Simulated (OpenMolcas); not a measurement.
**BPW91/6-31G(d,p) (spherical functions) run of CH2Cl2 (SMILES ClCCl)**

We compute a structure relaxation of CH2Cl2. 

Program for the calculation: OpenMolcas 26.06.

1 further run of the same task is left out (set aside as unsound or not needed).

**The experiment to reproduce.**

From NIST CCCBDB, for the gas: dipole moment 1.6 D.

The runs below are set against these values where they give the same quantity.

### 1 The structure to begin with

The species is CH2Cl2 (5 atoms), meant as a singlet with charge 0. SMILES: `ClCCl`. The coordinates come from a PBE0-D4/def2-TZVP relaxation. The run starts from this shape.

Bond lengths: Cl1–C2 1.762 Å, C2–Cl3 1.762 Å, C2–H4 1.086 Å, C2–H5 1.086 Å. Angles: Cl1–C2–Cl3 112.9°, Cl1–C2–H4 108.1°, Cl1–C2–H5 108.1°, Cl3–C2–H4 108.1°, Cl3–C2–H5 108.1°, H4–C2–H5 111.4°.

### 2 A geometry optimisation at BPW91/6-31G(d,p) (spherical functions)

File struct.xyz:

```xyz
5

Cl     1.630750    -0.338670     0.265360
C     -0.101090    -0.082670     0.062890
Cl    -0.474220     1.284450    -0.984760
H     -0.525010    -0.976700    -0.384090
H     -0.530410     0.113600     1.040610
```

File job.input:

```
>>> EXPORT MOLCAS_PRINT=2
&GATEWAY
BasLib
$CurrDir
Coord
struct.xyz
Basis
6-31Gss
Group
NoSym
>>> EXPORT MOLCAS_MAXITER=40
>>> Do While
&SEWARD
&SCF
KSDFT
2
1.0 GGA_X_B88
1.0 GGA_C_PW91
PrOrbitals
0
&SLAPAF
>>> EndDo
```

The basis set 6-31G** is read from a file made from the Basis Set Exchange's data (not shown).

Run with:

```bash
export MOLCAS_MEM=1860
pymolcas job.input > job.log
```

Standard output:

```text
--- Start Module: gateway ---
[...]
--- Stop Module: gateway /rc=_RC_ALL_IS_WELL_ ---
[...]
      Basis functions           60
[...]
       Convergence after  11 Iterations
[...]
::    Total KS-DFT energy                            -959.6816912732
[...]
 *              Molecular gradients               *
 **************************************************
  Irreducible representation: a
 ------------------------------------------------------------------------------------------
                              X                       Y                       Z
 ------------------------------------------------------------------------------------------
  CL1              -1.47481941874652E-02    3.70434285336252E-03   -2.89114561497694E-03
  C2                3.29477729862493E-03    2.69597510576336E-03   -2.04502307562970E-03
  CL3               5.09621616921230E-03   -1.15966188329590E-02    8.89381455155558E-03
  H4                3.16294775318404E-03    5.62043432652759E-03    1.97190122491020E-03
  H5                3.19425296643261E-03   -4.24133452678221E-04   -5.92954708589843E-03
 ------------------------------------------------------------------------------------------
[...]
--- Start Module: slapaf ---
[...]
 Geometry is converged in   7 iterations to a Minimum Structure
*****************************************************************************************************************
*****************************************************************************************************************
++ Geometry section
********************************************************************************
  Geometrical information of the final structure
********************************************************************************
  NOTE: on convergence the final predicted structure will be printed here.
  This is not identical to the structure printed in the head of the output.
 *********************************************************
[...]
--- Stop Module: slapaf /rc=_RC_INVOKED_OTHER_MODULE_ ---
--- Start Module: last_energy ---
[...]
       Convergence after   7 Iterations
[...]
::    Total KS-DFT energy                            -959.6827545255
[...]
      Total spin, S                                     0.0000000000
[...]
      Total electronic charge=   42.000000
      Total            charge=   -0.000000
[...]
      Dipole Moment (debye):
      Origin of the operator (angstrom)=    0.4578    0.3744   -0.2848
                   X= -1.2590E+00               Y= -1.0296E+00               Z=  7.8313E-01           Total=  1.8051E+00
      Quadrupole Moment (debye*angstrom):
[...]
--- Stop Module: last_energy /rc=_RC_ALL_IS_WELL_ ---
[...]
```

Run time: 35 s. Hardware: 1 thread of Arm Neoverse V2, shared host; peak memory 0.4 GiB.

Steps, from the record of the run:

```csv
step,energy from the first frame kept (eV),largest force (eV/Å)
0,0.0000,0.7959
1,-0.0141,0.5635
2,-0.0242,0.2257
3,-0.0268,0.1134
4,-0.0286,0.0706
5,-0.0288,0.0642
6,-0.0289,0.0224
```

After the run. Bond lengths: Cl1–C2 1.795 Å, C2–Cl3 1.795 Å, C2–H4 1.095 Å, C2–H5 1.095 Å. Angles: Cl1–C2–Cl3 113.6°, Cl1–C2–H4 107.9°, Cl1–C2–H5 107.9°, Cl3–C2–H4 107.9°, Cl3–C2–H5 107.9°, H4–C2–H5 111.7°.

### 3 Results

At BPW91/6-31G** (spherical functions):

```
               quantity          value
total energy at the end  -959.68275 Eh
          dipole moment         1.81 D
            HOMO energy       -7.26 eV
            LUMO energy       -1.33 eV
          HOMO–LUMO gap        5.93 eV
```

**Reading.** At the final geometry: Bond lengths: Cl1–C2 1.795 Å, C2–Cl3 1.795 Å, C2–H4 1.095 Å, C2–H5 1.095 Å. Angles: Cl1–C2–Cl3 113.6°, Cl1–C2–H4 107.9°, Cl1–C2–H5 107.9°, Cl3–C2–H4 107.9°, Cl3–C2–H5 107.9°, H4–C2–H5 111.7°. The optimisation took 6 steps and changed the energy by -0.029 eV. Mulliken charges run from -0.43 on C2 to +0.22 on H4; they depend strongly on the basis. The measured dipole moment is 1.60 D (NIST CCCBDB); the computed value is 0.21 D (13 %) too high.
